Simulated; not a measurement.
# BH₃ (singlet): one geometry, many settings at a displaced geometry (v2)

Aim: run BH₃ (singlet) at one geometry under a spread of methods and options, and see what each costs and gives.

Program: an electronic-structure code, Gaussian basis. Level of theory: the settings change from run to run. These are calculated values, not measurements.

16 further runs of the same task are left out: 4 for a known fault of the program, 4 that didn't finish, 8 set aside as unsound or not needed.

## Step 1: The geometry

The geometry is a PBE0/def2-TZVP stationary point (not a proven minimum) with its atoms shifted at random (size 0.100 Å).

4 atoms, charge 0, spin multiplicity 1.

Atoms are counted from 1 here; the program's logs count them from 0.

Bond lengths: B1–H2 1.029 Å, B1–H3 1.221 Å, B1–H4 1.266 Å. Angles: H2–B1–H3 123.6°, H2–B1–H4 119.0°, H3–B1–H4 117.4°.

## Step 2: MP2 on RHF/6-31++G**

in.yaml reads:

```yaml
crystal:
  periodic: [false, false, false]
  atoms:
    - {symbol: B, position_ang: [0.018816, 0.006921, -0.002669]}
    - {symbol: H, position_ang: [1.047319, 0.029851, 0.008667]}
    - {symbol: H, position_ang: [-0.678731, 1.009084, -0.002093]}
    - {symbol: H, position_ang: [-0.570411, -1.113167, 0.022054]}
basis:
  gaussian: {orbitals: "6-31++G**"}
magnetization: {spin_polarized: false}
correlation: {method: mp2, electrons: valence}
scf: {lower_state_search: off}
```

Launch:

```
> dft run in.yaml --threads 1 --pin off --events-out ev --progress --plain --max-ram 2393MiB
```

Standard output:

```text
Functional definition: HF
  name "HF"
  cite "Fock, Z. Phys. 61, 126 (1930) doi:10.1007/BF01340294"
  parent pbe
  exchange = exact_x
  correlation = 0
these checks for a lower state are left out or cut short: stability, starts, cluster_reference, orbital_swaps, neighbouring_geometries, increment
334 factors; integrals over basis functions are off by at most 1.2e-3 eV
mean field evaluation 1: about -717.2777 eV, gradient 1.0e1 eV
mean field evaluation 2: about -717.2773 eV, gradient 1.0e1 eV
mean field evaluation 4: about -717.6944 eV, gradient 2.7e-1 eV
mean field evaluation 8: about -717.6947 eV, gradient 4.4e-5 eV
mean field -717.69466941 eV, -26.3747926299 hartree, gradient 1.3e-6 eV, S^2 0.000000; 0 other end points of the search recorded, 0 dependent functions left out
1 core orbitals not correlated: weight in the atoms' cores, before any rotation towards them, 1.000 or more for the frozen orbitals, at most 0.000 for the correlated occupied ones
reference -717.69466941 eV, -26.3747926299 hartree; 3, 3 occupied and 33, 33 virtual orbitals, 334 factors
second order -2.55538869 eV of doubles, -0.00000000 eV of singles
Total energy: -720.25005810 eV, -26.4687014321 hartree
Checks for a lower state left out: stability, starts, cluster_reference, orbital_swaps, neighbouring_geometries, increment
```

It took 0.09 s on 1 thread of Arm Neoverse V2, shared host.

## Step 3: BCCD(T) on RHF/def2-mTZVP

in.yaml: that of step 2 with these lines changed.

```diff
@@ -8,5 +8,4 @@
 basis:
-  gaussian: {orbitals: "6-31++G**"}
+  gaussian: {orbitals: def2-mTZVP}
 magnetization: {spin_polarized: false}
-correlation: {method: mp2, electrons: valence}
-scf: {lower_state_search: off}
+correlation: {method: bccd_t, electrons: all}
```

Same command.

Standard output:

```text
Functional definition: HF
  name "HF"
  cite "Fock, Z. Phys. 61, 126 (1930) doi:10.1007/BF01340294"
  parent pbe
  exchange = exact_x
  correlation = 0
284 factors; integrals over basis functions are off by at most 1.0e-3 eV
mean field evaluation 1: about -717.3568 eV, gradient 9.7e0 eV
mean field evaluation 2: about -717.3528 eV, gradient 9.7e0 eV
mean field evaluation 4: about -717.7573 eV, gradient 1.8e-1 eV
mean field evaluation 8: about -717.7574 eV, gradient 1.2e-5 eV
mean field -717.75740230 eV, -26.3770980212 hartree, gradient 1.6e-6 eV, S^2 0.000000; 0 other end points of the search recorded, 0 dependent functions left out
reference -717.75740230 eV, -26.3770980212 hartree; 4, 4 occupied and 24, 24 virtual orbitals, 284 factors
second order -2.47635608 eV of doubles, -0.00000000 eV of singles
cycle   1  -2.87411888 eV  change   -4.0e-1 eV  update   4.2e-2
cycle   2  -3.00790381 eV  change   -1.3e-1 eV  update   1.4e-2
cycle   3  -3.01341867 eV  change   -5.5e-3 eV  update   2.5e-3
cycle   4  -3.01272095 eV  change    7.0e-4 eV  update   7.2e-4
cycle   5  -3.01291453 eV  change   -1.9e-4 eV  update   1.7e-4
cycle   6  -3.01288270 eV  change    3.2e-5 eV  update   3.4e-5
cycle   7  -3.01288887 eV  change   -6.2e-6 eV  update   8.5e-6
perturbative correction -0.04807037 eV, -0.0017665534 hartree
Total energy: -720.81836154 eV, -26.4895861985 hartree
```

Wall time 0.15 s (1 thread of Arm Neoverse V2, shared host).

From the report: correlation -3.0610 eV; largest double amplitude 0.03.

## Step 4: CCSDTQ on RHF/STO-3G

in.yaml: that of step 3 with these lines changed.

```diff
@@ -8,4 +8,4 @@
 basis:
-  gaussian: {orbitals: def2-mTZVP}
+  gaussian: {orbitals: STO-3G}
 magnetization: {spin_polarized: false}
-correlation: {method: bccd_t, electrons: all}
+correlation: {method: ccsdtq, electrons: outside_noble_gas}
```

The command is unchanged.

Standard output:

```text
Functional definition: HF
  name "HF"
  cite "Fock, Z. Phys. 61, 126 (1930) doi:10.1007/BF01340294"
  parent pbe
  exchange = exact_x
  correlation = 0
108 factors; integrals over basis functions are off by at most 2.0e-8 eV
mean field evaluation 1: about -708.2412 eV, gradient 1.1e1 eV
mean field evaluation 2: about -708.2381 eV, gradient 1.1e1 eV
mean field evaluation 4: about -708.7925 eV, gradient 2.6e-1 eV
mean field evaluation 8: about -708.7924 eV, gradient 2.6e-5 eV
mean field evaluation 16: about -708.7924 eV, gradient 1.5e-3 eV
mean field -708.79236866 eV, -26.0476391117 hartree, gradient 2.8e-6 eV, S^2 0.000000; 1 other end points of the search recorded, 0 dependent functions left out
1 core orbitals not correlated: weight in the atoms' cores, before any rotation towards them, 1.000 or more for the frozen orbitals, at most 0.000 for the correlated occupied ones
reference -708.79236866 eV, -26.0476391117 hartree; 3, 3 occupied and 4, 4 virtual orbitals, 108 factors
second order -0.96846150 eV of doubles, -0.00000000 eV of singles
cycle   1  -1.26301099 eV  change   -2.9e-1 eV  update   3.9e-2
cycle   2  -1.41569203 eV  change   -1.5e-1 eV  update   1.5e-2
cycle   3  -1.42094772 eV  change   -5.3e-3 eV  update   2.5e-3
cycle   4  -1.42163133 eV  change   -6.8e-4 eV  update   5.6e-4
cycle   5  -1.42141769 eV  change    2.1e-4 eV  update   1.2e-4
cycle   6  -1.42149452 eV  change   -7.7e-5 eV  update   2.5e-5
cycle   7  -1.42145975 eV  change    3.5e-5 eV  update   5.1e-6
cycle   8  -1.42147499 eV  change   -1.5e-5 eV  update   1.7e-6
cycle   9  -1.42146943 eV  change    5.6e-6 eV  update   6.1e-7
cycle  10  -1.42147044 eV  change   -1.0e-6 eV  update   1.5e-7
cycle  11  -1.42147050 eV  change   -6.5e-8 eV  update   4.3e-8
Total energy: -710.21383917 eV, -26.0998771892 hartree
```

Wall time 0.12 s (1 thread of Arm Neoverse V2, shared host).

From the report: correlation -1.4215 eV; T1 0.002; largest double amplitude 0.07.

## Step 5: BCCD/aug-cc-pVDZ

in.yaml: that of step 4 with these lines changed.

```diff
@@ -8,4 +8,6 @@
 basis:
-  gaussian: {orbitals: STO-3G}
-magnetization: {spin_polarized: false}
-correlation: {method: ccsdtq, electrons: outside_noble_gas}
+  gaussian: {orbitals: aug-cc-pVDZ}
+magnetization: {spin_polarized: true, initial_magnetization: 0}
+hamiltonian: {xc: {name: B3LYP}}
+correlation: {method: bccd, electrons: all}
+accuracy: high
```

The command is unchanged.

Standard output:

```text
Functional definition: B3LYP
  name "B3LYP"
  cite "Stephens, Devlin, Chabalowski & Frisch, J. Phys. Chem. 98, 11623 (1994) doi:10.1021/j100096a001"
  cite "Becke, Phys. Rev. A 38, 3098 (1988) doi:10.1103/PhysRevA.38.3098"
  cite "Lee, Yang & Parr, Phys. Rev. B 37, 785 (1988) doi:10.1103/PhysRevB.37.785"
  cite "Vosko, Wilk & Nusair, Can. J. Phys. 58, 1200 (1980) doi:10.1139/p80-159"
  parameter a0 = 0.2
  parameter ax = 0.72
  parameter ac = 0.81
  exchange = (1 - a0 - ax)*slater_x + ax*b88_x + a0*exact_x
  correlation = (1 - ac)*vwn_rpa_c + ac*lyp_c
943 factors; integrals over basis functions are off by at most 3.2e-9 eV
mean field evaluation 1: about -722.4629 eV, gradient 1.2e1 eV
mean field evaluation 2: about -722.4599 eV, gradient 1.2e1 eV
mean field evaluation 4: about -723.6359 eV, gradient 4.2e-1 eV
mean field evaluation 8: about -723.6367 eV, gradient 5.9e-4 eV
mean field evaluation 16: about -723.6367 eV, gradient 4.5e-8 eV
mean field -723.63672089 eV, -26.5931589943 hartree, gradient 4.5e-8 eV, S^2 0.000000; 0 other end points of the search recorded, 0 dependent functions left out
reference -717.50590923 eV, -26.3678558211 hartree; 4, 4 occupied and 46, 46 virtual orbitals, 943 factors
second order -2.69843239 eV of doubles, -0.08627290 eV of singles
cycle   1  -3.25427600 eV  change   -4.7e-1 eV  update   4.2e-2
cycle   2  -3.40137592 eV  change   -1.5e-1 eV  update   1.3e-2
cycle   3  -3.40632219 eV  change   -4.9e-3 eV  update   2.2e-3
cycle   4  -3.40643703 eV  change   -1.1e-4 eV  update   5.1e-4
cycle   5  -3.40636918 eV  change    6.8e-5 eV  update   1.4e-4
cycle   6  -3.40636405 eV  change    5.1e-6 eV  update   4.5e-5
cycle   7  -3.40637121 eV  change   -7.2e-6 eV  update   1.4e-5
cycle   8  -3.40637300 eV  change   -1.8e-6 eV  update   4.2e-6
cycle   9  -3.40637271 eV  change    2.9e-7 eV  update   1.3e-6
cycle  10  -3.40637272 eV  change   -4.0e-9 eV  update   4.3e-7
cycle  11  -3.40637271 eV  change    2.5e-9 eV  update   1.9e-7
cycle  12  -3.40637270 eV  change    1.3e-8 eV  update   8.3e-8
cycle  13  -3.40637269 eV  change    1.4e-8 eV  update   3.4e-8
cycle  14  -3.40637269 eV  change  -3.1e-10 eV  update   1.6e-8
cycle  15  -3.40637268 eV  change    2.9e-9 eV  update   1.0e-8
cycle  16  -3.40637262 eV  change    6.4e-8 eV  update   5.0e-8
cycle  17  -3.40637261 eV  change    1.4e-8 eV  update   1.3e-8
cycle  18  -3.40637260 eV  change    3.8e-9 eV  update   3.0e-9
cycle  19  -3.40637260 eV  change   6.0e-10 eV  update  9.0e-10
Total energy: -720.91228183 eV, -26.4930377053 hartree
```

It took 4.1 s on 1 thread of Arm Neoverse V2, shared host; peak memory 0.31 GiB.

From the report: ⟨S²⟩ of the determinant 0.000 (pure singlet: 0.00); correlation -3.4064 eV; largest double amplitude 0.03.

[end of part 1 of 2]
